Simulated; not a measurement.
**AlHS (triplet): PBE, BLYP, r2SCAN, B97M-V, PBE0, B3LYP over vertical spin and charge gaps, def2-QZVPP**

Aim: run AlHS (triplet) with these functionals over vertical spin and charge gaps, and hold them against the top wave-function level at the same points.

Method: def2-QZVPP, all electrons in the functionals; program: unnamed code, Gaussian basis.

The runs, in order: PBE, BLYP, r2SCAN, B97M-V, PBE0, B3LYP, at charge 0, triplet; charge 0, singlet; charge 0, quintet; charge 1, doublet; charge 1, quartet.

2 further runs of the same task are left out: 2 set aside as unsound or not needed.

### Step 1. The system

The geometry is a PBE0/def2-TZVP stationary point (not a proven minimum).

3 atoms, charge 0, spin multiplicity 3.

Atoms are counted from 1 here; the program's logs count them from 0.

Bond lengths: Al1–S2 2.185 Å, S2–H3 1.348 Å. Angles: Al1–S2–H3 99.2°.

No dispersion term is added; B97M-V holds VV10 nonlocal correlation. B3LYP takes the VWN-RPA correlation.

The geometry shown and the zero of energy belong to the point charge 0, triplet. The yardstick, UCCSD(T), and other wave-function levels (R restricted, U unrestricted, valence and pair active spaces) come from earlier runs.

### Step 2. PBE, charge 0, triplet

File in.yaml:

```yaml
crystal:
  periodic: [false, false, false]
  atoms:
    - {symbol: Al, position_ang: [0.000000, 0.032224, 1.206475]}
    - {symbol: S, position_ang: [0.000000, -0.066502, -0.975876]}
    - {symbol: H, position_ang: [0.000000, 1.252993, -1.251158]}
basis:
  gaussian: {orbitals: "def2-QZVPP.json"}
magnetization: {spin_polarized: true, initial_magnetization: 2}
hamiltonian: {xc: {name: PBE}}
output: {orbitals: {seedname: orbitals}}
```

On the command line:

```console
> dft run in.yaml --threads 1 --pin off --events-out ev --progress --plain --max-ram 2393MiB
```

The log of the run, cut to the lines that bear on the results:

```text
Functional definition: PBE
  name "PBE"
  cite "Perdew, Burke & Ernzerhof, Phys. Rev. Lett. 77, 3865 (1996) doi:10.1103/PhysRevLett.77.3865"
  parent pbe
[...]
736 factors; their error is unknown
[...]
mean field -17439.58617933 eV, -640.8929711142 hartree, gradient 1.5e-5 eV, S^2 2.003410; 10 other end points of the search recorded, 0 dependent functions left out
reference -17439.58622166 eV, -640.8929726700 hartree; 16, 14 occupied and 154, 156 virtual orbitals, 736 factors
Total energy: -17439.58622166 eV, -640.8929726700 hartree
```

Run time: 31 s. Hardware: 1 thread of Arm Neoverse N1, shared host; peak memory 0.32 GiB.

From the report: ⟨S²⟩ of the determinant 2.003 (pure triplet: 2.00).

### Step 3. PBE, charge 0, singlet

Edit in.yaml of step 2 so:

```diff
@@ -8,3 +8,3 @@
   gaussian: {orbitals: "def2-QZVPP.json"}
-magnetization: {spin_polarized: true, initial_magnetization: 2}
+magnetization: {spin_polarized: true, initial_magnetization: 0}
 hamiltonian: {xc: {name: PBE}}
```

Same command.

The log of the run, cut to the lines that bear on the results:

```text
Functional definition: PBE
  name "PBE"
  cite "Perdew, Burke & Ernzerhof, Phys. Rev. Lett. 77, 3865 (1996) doi:10.1103/PhysRevLett.77.3865"
  parent pbe
[...]
736 factors; their error is unknown
[...]
mean field -17441.70260562 eV, -640.9707483458 hartree, gradient 5.1e-5 eV, S^2 0.000000; 1 other end points of the search recorded, 0 dependent functions left out
reference -17441.70263938 eV, -640.9707495864 hartree; 15, 15 occupied and 155, 155 virtual orbitals, 736 factors
Total energy: -17441.70263938 eV, -640.9707495864 hartree
```

It took 7 s on 1 thread of Arm Neoverse N1, shared host.

From the report: ⟨S²⟩ of the determinant 0.000 (pure singlet: 0.00).

From charge 0, triplet: -2.116 eV.

### Step 4. PBE, charge 0, quintet

Edit in.yaml of step 3 so:

```diff
@@ -8,3 +8,3 @@
   gaussian: {orbitals: "def2-QZVPP.json"}
-magnetization: {spin_polarized: true, initial_magnetization: 0}
+magnetization: {spin_polarized: true, initial_magnetization: 4}
 hamiltonian: {xc: {name: PBE}}
```

The command is unchanged.

The log of the run, cut to the lines that bear on the results:

```text
Functional definition: PBE
  name "PBE"
  cite "Perdew, Burke & Ernzerhof, Phys. Rev. Lett. 77, 3865 (1996) doi:10.1103/PhysRevLett.77.3865"
  parent pbe
[...]
736 factors; their error is unknown
[...]
mean field -17435.30293689 eV, -640.7355648578 hartree, gradient 2.1e-5 eV, S^2 6.004258; 4 other end points of the search recorded, 0 dependent functions left out
reference -17435.30297948 eV, -640.7355664229 hartree; 17, 13 occupied and 153, 157 virtual orbitals, 736 factors
Total energy: -17435.30297948 eV, -640.7355664229 hartree
```

Run time: 18 s. Hardware: 1 thread of Arm Neoverse N1, shared host; peak memory 0.31 GiB.

From the report: ⟨S²⟩ of the determinant 6.004 (pure quintet: 6.00).

From charge 0, triplet: +4.283 eV.

### Step 5. PBE, charge 1, doublet

Edit in.yaml of step 4 so:

```diff
@@ -8,3 +8,4 @@
   gaussian: {orbitals: "def2-QZVPP.json"}
-magnetization: {spin_polarized: true, initial_magnetization: 4}
+total_charge: 1
+magnetization: {spin_polarized: true, initial_magnetization: 1}
 hamiltonian: {xc: {name: PBE}}
```

Same command.

The log of the run, cut to the lines that bear on the results:

```text
Functional definition: PBE
  name "PBE"
  cite "Perdew, Burke & Ernzerhof, Phys. Rev. Lett. 77, 3865 (1996) doi:10.1103/PhysRevLett.77.3865"
  parent pbe
[...]
736 factors; their error is unknown
[...]
mean field -17433.32703392 eV, -640.6629517632 hartree, gradient 1.9e-5 eV, S^2 0.753712; 3 other end points of the search recorded, 0 dependent functions left out
reference -17433.32707231 eV, -640.6629531738 hartree; 15, 14 occupied and 155, 156 virtual orbitals, 736 factors
Total energy: -17433.32707231 eV, -640.6629531738 hartree
```

Run time: 15 s. Hardware: 1 thread of Arm Neoverse N1, shared host; peak memory 0.29 GiB.

From the report: ⟨S²⟩ of the determinant 0.754 (pure doublet: 0.75).

From charge 0, triplet: +6.259 eV.

### Step 6. PBE, charge 1, quartet

Edit in.yaml of step 5 so:

```diff
@@ -9,3 +9,3 @@
 total_charge: 1
-magnetization: {spin_polarized: true, initial_magnetization: 1}
+magnetization: {spin_polarized: true, initial_magnetization: 3}
 hamiltonian: {xc: {name: PBE}}
```

Same command.

The log of the run, cut to the lines that bear on the results:

```text
Functional definition: PBE
  name "PBE"
  cite "Perdew, Burke & Ernzerhof, Phys. Rev. Lett. 77, 3865 (1996) doi:10.1103/PhysRevLett.77.3865"
  parent pbe
[...]
736 factors; their error is unknown
[...]
mean field -17429.50197656 eV, -640.5223834977 hartree, gradient 7.2e-6 eV, S^2 3.753813; 4 other end points of the search recorded, 0 dependent functions left out
reference -17429.50202581 eV, -640.5223853078 hartree; 16, 13 occupied and 154, 157 virtual orbitals, 736 factors
Total energy: -17429.50202581 eV, -640.5223853078 hartree
```

It took 16 s on 1 thread of Arm Neoverse N1, shared host; peak memory 0.29 GiB.

From the report: ⟨S²⟩ of the determinant 3.754 (pure quartet: 3.75).

From charge 0, triplet: +10.084 eV.

### Step 7. BLYP, charge 0, triplet

Edit in.yaml of step 6 so:

```diff
@@ -8,5 +8,3 @@
   gaussian: {orbitals: "def2-QZVPP.json"}
-total_charge: 1
-magnetization: {spin_polarized: true, initial_magnetization: 3}
-hamiltonian: {xc: {name: PBE}}
-output: {orbitals: {seedname: orbitals}}
+magnetization: {spin_polarized: true, initial_magnetization: 2}
+hamiltonian: {xc: {name: BLYP}}
```

The command is unchanged.

The log of the run, cut to the lines that bear on the results:

```text
Functional definition: BLYP
  name "BLYP"
  cite "Becke, Phys. Rev. A 38, 3098 (1988) doi:10.1103/PhysRevA.38.3098"
  cite "Lee, Yang & Parr, Phys. Rev. B 37, 785 (1988) doi:10.1103/PhysRevB.37.785"
[...]
736 factors; their error is unknown
[...]
mean field -17447.99175784 eV, -641.2018704270 hartree, gradient 1.3e-5 eV, S^2 2.002323; 10 other end points of the search recorded, 0 dependent functions left out
reference -17447.99202650 eV, -641.2018803001 hartree; 16, 14 occupied and 154, 156 virtual orbitals, 736 factors
Total energy: -17447.99202650 eV, -641.2018803001 hartree
```

It took 31 s on 1 thread of Arm Neoverse N1, shared host; peak memory 0.31 GiB.

From the report: ⟨S²⟩ of the determinant 2.002 (pure triplet: 2.00).

### Step 8. BLYP, charge 0, singlet

Edit in.yaml of step 7 so:

```diff
@@ -8,3 +8,3 @@
   gaussian: {orbitals: "def2-QZVPP.json"}
-magnetization: {spin_polarized: true, initial_magnetization: 2}
+magnetization: {spin_polarized: true, initial_magnetization: 0}
 hamiltonian: {xc: {name: BLYP}}
```

The command is unchanged.

The log of the run, cut to the lines that bear on the results:

```text
Functional definition: BLYP
  name "BLYP"
  cite "Becke, Phys. Rev. A 38, 3098 (1988) doi:10.1103/PhysRevA.38.3098"
  cite "Lee, Yang & Parr, Phys. Rev. B 37, 785 (1988) doi:10.1103/PhysRevB.37.785"
[...]
736 factors; their error is unknown
[...]
mean field -17450.30891858 eV, -641.2870245135 hartree, gradient 5.7e-5 eV, S^2 0.000000; 0 other end points of the search recorded, 0 dependent functions left out
reference -17450.30918069 eV, -641.2870341459 hartree; 15, 15 occupied and 155, 155 virtual orbitals, 736 factors
Total energy: -17450.30918069 eV, -641.2870341459 hartree
```

Wall time 7 s (1 thread of Arm Neoverse N1, shared host).

From the report: ⟨S²⟩ of the determinant 0.000 (pure singlet: 0.00).

From charge 0, triplet: -2.317 eV.

### Step 9. BLYP, charge 0, quintet

Edit in.yaml of step 8 so:

```diff
@@ -8,3 +8,3 @@
   gaussian: {orbitals: "def2-QZVPP.json"}
-magnetization: {spin_polarized: true, initial_magnetization: 0}
+magnetization: {spin_polarized: true, initial_magnetization: 4}
 hamiltonian: {xc: {name: BLYP}}
```

Launched as before.

The log of the run, cut to the lines that bear on the results:

```text
Functional definition: BLYP
  name "BLYP"
  cite "Becke, Phys. Rev. A 38, 3098 (1988) doi:10.1103/PhysRevA.38.3098"
  cite "Lee, Yang & Parr, Phys. Rev. B 37, 785 (1988) doi:10.1103/PhysRevB.37.785"
[...]
736 factors; their error is unknown
[...]
mean field -17443.52853598 eV, -641.0378500491 hartree, gradient 8.7e-6 eV, S^2 6.003345; 7 other end points of the search recorded, 0 dependent functions left out
reference -17443.52880020 eV, -641.0378597590 hartree; 17, 13 occupied and 153, 157 virtual orbitals, 736 factors
Total energy: -17443.52880020 eV, -641.0378597590 hartree
```

Wall time 28 s (1 thread of Arm Neoverse N1, shared host); peak memory 0.33 GiB.

From the report: ⟨S²⟩ of the determinant 6.003 (pure quintet: 6.00).

From charge 0, triplet: +4.463 eV.

### Step 10. BLYP, charge 1, doublet

Edit in.yaml of step 9 so:

```diff
@@ -8,3 +8,4 @@
   gaussian: {orbitals: "def2-QZVPP.json"}
-magnetization: {spin_polarized: true, initial_magnetization: 4}
+total_charge: 1
+magnetization: {spin_polarized: true, initial_magnetization: 1}
 hamiltonian: {xc: {name: BLYP}}
```

The command is unchanged.

The log of the run, cut to the lines that bear on the results:

```text
Functional definition: BLYP
  name "BLYP"
  cite "Becke, Phys. Rev. A 38, 3098 (1988) doi:10.1103/PhysRevA.38.3098"
  cite "Lee, Yang & Parr, Phys. Rev. B 37, 785 (1988) doi:10.1103/PhysRevB.37.785"
[...]
736 factors; their error is unknown
[...]
mean field -17442.00875959 eV, -640.9819992968 hartree, gradient 2.7e-5 eV, S^2 0.753056; 5 other end points of the search recorded, 0 dependent functions left out
reference -17442.00903248 eV, -640.9820093255 hartree; 15, 14 occupied and 155, 156 virtual orbitals, 736 factors
Total energy: -17442.00903248 eV, -640.9820093255 hartree
```

It took 19 s on 1 thread of Arm Neoverse N1, shared host; peak memory 0.29 GiB.

From the report: ⟨S²⟩ of the determinant 0.753 (pure doublet: 0.75).

From charge 0, triplet: +5.983 eV.

### Step 11. BLYP, charge 1, quartet

Edit in.yaml of step 10 so:

```diff
@@ -9,3 +9,3 @@
 total_charge: 1
-magnetization: {spin_polarized: true, initial_magnetization: 1}
+magnetization: {spin_polarized: true, initial_magnetization: 3}
 hamiltonian: {xc: {name: BLYP}}
```

The command is unchanged.

The log of the run, cut to the lines that bear on the results:

```text
Functional definition: BLYP
  name "BLYP"
  cite "Becke, Phys. Rev. A 38, 3098 (1988) doi:10.1103/PhysRevA.38.3098"
  cite "Lee, Yang & Parr, Phys. Rev. B 37, 785 (1988) doi:10.1103/PhysRevB.37.785"
[...]
736 factors; their error is unknown
[...]
mean field -17438.04711199 eV, -640.8364114326 hartree, gradient 7.1e-6 eV, S^2 3.753237; 4 other end points of the search recorded, 0 dependent functions left out
reference -17438.04740178 eV, -640.8364220823 hartree; 16, 13 occupied and 154, 157 virtual orbitals, 736 factors
Total energy: -17438.04740178 eV, -640.8364220823 hartree
```

It took 18 s on 1 thread of Arm Neoverse N1, shared host; peak memory 0.31 GiB.

From the report: ⟨S²⟩ of the determinant 3.753 (pure quartet: 3.75).

From charge 0, triplet: +9.945 eV.

### Step 12. r2SCAN, charge 0, triplet

Edit in.yaml of step 11 so:

```diff
@@ -8,4 +8,3 @@
   gaussian: {orbitals: "def2-QZVPP.json"}
-total_charge: 1
-magnetization: {spin_polarized: true, initial_magnetization: 3}
-hamiltonian: {xc: {name: BLYP}}
+magnetization: {spin_polarized: true, initial_magnetization: 2}
+hamiltonian: {xc: {name: r2SCAN}}
```

Same command.

The log of the run, cut to the lines that bear on the results:

```text
Functional definition: r2SCAN
  name "r2SCAN"
  cite "Furness, Kaplan, Ning, Perdew & Sun, J. Phys. Chem. Lett. 11, 8208 (2020) doi:10.1021/acs.jpclett.0c02405"
  cite "Furness, Kaplan, Ning, Perdew & Sun, J. Phys. Chem. Lett. 11, 9248 (2020) doi:10.1021/acs.jpclett.0c03077"
  parent r2scan
[...]
736 factors; their error is unknown
[...]
mean field -17446.49127014 eV, -641.1467285212 hartree, gradient 1.8e-5 eV, S^2 2.004628; 4 other end points of the search recorded, 0 dependent functions left out
reference -17446.49129104 eV, -641.1467292892 hartree; 16, 14 occupied and 154, 156 virtual orbitals, 736 factors
Total energy: -17446.49129104 eV, -641.1467292892 hartree
```

It took 35 s on 1 thread of Arm Neoverse N1, shared host; peak memory 0.34 GiB.

From the report: ⟨S²⟩ of the determinant 2.005 (pure triplet: 2.00).

### Step 13. r2SCAN, charge 0, singlet

Edit in.yaml of step 12 so:

```diff
@@ -8,3 +8,3 @@
   gaussian: {orbitals: "def2-QZVPP.json"}
-magnetization: {spin_polarized: true, initial_magnetization: 2}
+magnetization: {spin_polarized: true, initial_magnetization: 0}
 hamiltonian: {xc: {name: r2SCAN}}
```

Same command.

The log of the run, cut to the lines that bear on the results:

```text
Functional definition: r2SCAN
  name "r2SCAN"
  cite "Furness, Kaplan, Ning, Perdew & Sun, J. Phys. Chem. Lett. 11, 8208 (2020) doi:10.1021/acs.jpclett.0c02405"
  cite "Furness, Kaplan, Ning, Perdew & Sun, J. Phys. Chem. Lett. 11, 9248 (2020) doi:10.1021/acs.jpclett.0c03077"
  parent r2scan
[...]
736 factors; their error is unknown
[...]
mean field -17448.40553708 eV, -641.2170765337 hartree, gradient 1.3e-5 eV, S^2 0.000000; 2 other end points of the search recorded, 0 dependent functions left out
reference -17448.40555253 eV, -641.2170771016 hartree; 15, 15 occupied and 155, 155 virtual orbitals, 736 factors
Total energy: -17448.40555253 eV, -641.2170771016 hartree
```

It took 17 s on 1 thread of Arm Neoverse N1, shared host.

From the report: ⟨S²⟩ of the determinant 0.000 (pure singlet: 0.00).

From charge 0, triplet: -1.914 eV.

### Step 14. r2SCAN, charge 0, quintet

Edit in.yaml of step 13 so:

```diff
@@ -8,3 +8,3 @@
   gaussian: {orbitals: "def2-QZVPP.json"}
-magnetization: {spin_polarized: true, initial_magnetization: 0}
+magnetization: {spin_polarized: true, initial_magnetization: 4}
 hamiltonian: {xc: {name: r2SCAN}}
```

The command is unchanged.

The log of the run, cut to the lines that bear on the results:

```text
Functional definition: r2SCAN
  name "r2SCAN"
  cite "Furness, Kaplan, Ning, Perdew & Sun, J. Phys. Chem. Lett. 11, 8208 (2020) doi:10.1021/acs.jpclett.0c02405"
  cite "Furness, Kaplan, Ning, Perdew & Sun, J. Phys. Chem. Lett. 11, 9248 (2020) doi:10.1021/acs.jpclett.0c03077"
  parent r2scan
[...]
736 factors; their error is unknown
[...]
mean field -17442.37520338 eV, -640.9954658577 hartree, gradient 4.5e-5 eV, S^2 6.008766; 5 other end points of the search recorded, 0 dependent functions left out
reference -17442.37522508 eV, -640.9954666552 hartree; 17, 13 occupied and 153, 157 virtual orbitals, 736 factors
Total energy: -17442.37522508 eV, -640.9954666552 hartree
```

Run time: 42 s. Hardware: 1 thread of Arm Neoverse N1, shared host; peak memory 0.33 GiB.

From the report: ⟨S²⟩ of the determinant 6.009 (pure quintet: 6.00).

From charge 0, triplet: +4.116 eV.

### Step 15. r2SCAN, charge 1, doublet

Edit in.yaml of step 14 so:

```diff
@@ -8,3 +8,4 @@
   gaussian: {orbitals: "def2-QZVPP.json"}
-magnetization: {spin_polarized: true, initial_magnetization: 4}
+total_charge: 1
+magnetization: {spin_polarized: true, initial_magnetization: 1}
 hamiltonian: {xc: {name: r2SCAN}}
```

Launched as before.

The log of the run, cut to the lines that bear on the results:

```text
Functional definition: r2SCAN
  name "r2SCAN"
  cite "Furness, Kaplan, Ning, Perdew & Sun, J. Phys. Chem. Lett. 11, 8208 (2020) doi:10.1021/acs.jpclett.0c02405"
  cite "Furness, Kaplan, Ning, Perdew & Sun, J. Phys. Chem. Lett. 11, 9248 (2020) doi:10.1021/acs.jpclett.0c03077"
  parent r2scan
[...]
736 factors; their error is unknown
[...]
mean field -17440.10436756 eV, -640.9120141806 hartree, gradient 2.0e-5 eV, S^2 0.757891; 3 other end points of the search recorded, 0 dependent functions left out
reference -17440.10438152 eV, -640.9120146935 hartree; 15, 14 occupied and 155, 156 virtual orbitals, 736 factors
Total energy: -17440.10438152 eV, -640.9120146935 hartree
```

Wall time 33 s (1 thread of Arm Neoverse N1, shared host); peak memory 0.33 GiB.

From the report: ⟨S²⟩ of the determinant 0.758 (pure doublet: 0.75).

From charge 0, triplet: +6.387 eV.

### Step 16. r2SCAN, charge 1, quartet

Edit in.yaml of step 15 so:

```diff
@@ -9,3 +9,3 @@
 total_charge: 1
-magnetization: {spin_polarized: true, initial_magnetization: 1}
+magnetization: {spin_polarized: true, initial_magnetization: 3}
 hamiltonian: {xc: {name: r2SCAN}}
```

Same command.

The log of the run, cut to the lines that bear on the results:

```text
Functional definition: r2SCAN
  name "r2SCAN"
  cite "Furness, Kaplan, Ning, Perdew & Sun, J. Phys. Chem. Lett. 11, 8208 (2020) doi:10.1021/acs.jpclett.0c02405"
  cite "Furness, Kaplan, Ning, Perdew & Sun, J. Phys. Chem. Lett. 11, 9248 (2020) doi:10.1021/acs.jpclett.0c03077"
  parent r2scan
[...]
736 factors; their error is unknown
[...]
mean field -17436.48081334 eV, -640.7788510189 hartree, gradient 7.2e-6 eV, S^2 3.757963; 4 other end points of the search recorded, 0 dependent functions left out
reference -17436.48083263 eV, -640.7788517280 hartree; 16, 13 occupied and 154, 157 virtual orbitals, 736 factors
Total energy: -17436.48083263 eV, -640.7788517280 hartree
```

Run time: 37 s. Hardware: 1 thread of Arm Neoverse N1, shared host; peak memory 0.34 GiB.

From the report: ⟨S²⟩ of the determinant 3.758 (pure quartet: 3.75).

From charge 0, triplet: +10.010 eV.

### Step 17. B97M-V, charge 0, triplet

Edit in.yaml of step 16 so:

```diff
@@ -8,4 +8,3 @@
   gaussian: {orbitals: "def2-QZVPP.json"}
-total_charge: 1
-magnetization: {spin_polarized: true, initial_magnetization: 3}
-hamiltonian: {xc: {name: r2SCAN}}
+magnetization: {spin_polarized: true, initial_magnetization: 2}
+hamiltonian: {xc: {name: B97M-V}}
```

Same command.

The log of the run, cut to the lines that bear on the results:

```text
Functional definition: B97M-V
  name "B97M-V"
  cite "Mardirossian & Head-Gordon, J. Chem. Phys. 142, 074111 (2015) doi:10.1063/1.4907719"
  cite "Becke, J. Chem. Phys. 107, 8554 (1997) doi:10.1063/1.475007"
  cite "Vydrov & Van Voorhis, J. Chem. Phys. 133, 244103 (2010) doi:10.1063/1.3521275"
  # Of w^i u^j: cxij and so on, Table III.
[...]
  gx(w, u) = cx00 + cx01*u + cx02*u^2 + (cx10 + cx11*u)*w
[...]
  gos(w, u) = cos00 + cos01*u + cos03*u^3 + cos10*w + cos32*w^3*u^2
[...]
      + integral(e_c_pw_mod_opposite_spin*gos(b97_w_opposite, b97_u_opposite)) + vv10(b, c)
736 factors; their error is unknown
[...]
mean field -17443.31549862 eV, -641.0300210706 hartree, gradient 1.9e-5 eV, S^2 2.003628; 10 other end points of the search recorded, 0 dependent functions left out
reference -17443.31555982 eV, -641.0300233195 hartree; 16, 14 occupied and 154, 156 virtual orbitals, 736 factors
Total energy: -17443.31555982 eV, -641.0300233195 hartree
```

Run time: 1.9 min. Hardware: 1 thread of Arm Neoverse N1, shared host; peak memory 0.43 GiB.

From the report: ⟨S²⟩ of the determinant 2.004 (pure triplet: 2.00).

### Step 18. B97M-V, charge 0, singlet

Edit in.yaml of step 17 so:

```diff
@@ -8,3 +8,3 @@
   gaussian: {orbitals: "def2-QZVPP.json"}
-magnetization: {spin_polarized: true, initial_magnetization: 2}
+magnetization: {spin_polarized: true, initial_magnetization: 0}
 hamiltonian: {xc: {name: B97M-V}}
```

Launched as before.

The log of the run, cut to the lines that bear on the results:

```text
Functional definition: B97M-V
  name "B97M-V"
  cite "Mardirossian & Head-Gordon, J. Chem. Phys. 142, 074111 (2015) doi:10.1063/1.4907719"
  cite "Becke, J. Chem. Phys. 107, 8554 (1997) doi:10.1063/1.475007"
  cite "Vydrov & Van Voorhis, J. Chem. Phys. 133, 244103 (2010) doi:10.1063/1.3521275"
  # Of w^i u^j: cxij and so on, Table III.
[...]
  gx(w, u) = cx00 + cx01*u + cx02*u^2 + (cx10 + cx11*u)*w
[...]
  gos(w, u) = cos00 + cos01*u + cos03*u^3 + cos10*w + cos32*w^3*u^2
[...]
      + integral(e_c_pw_mod_opposite_spin*gos(b97_w_opposite, b97_u_opposite)) + vv10(b, c)
736 factors; their error is unknown
[...]
mean field -17445.65048795 eV, -641.1158303456 hartree, gradient 1.7e-5 eV, S^2 0.000000; 1 other end points of the search recorded, 0 dependent functions left out
reference -17445.65053735 eV, -641.1158321611 hartree; 15, 15 occupied and 155, 155 virtual orbitals, 736 factors
Total energy: -17445.65053735 eV, -641.1158321611 hartree
```

Run time: 25 s. Hardware: 1 thread of Arm Neoverse N1, shared host; peak memory 0.28 GiB.

From the report: ⟨S²⟩ of the determinant 0.000 (pure singlet: 0.00).

From charge 0, triplet: -2.335 eV.

(Continued in part 2 of 2.)
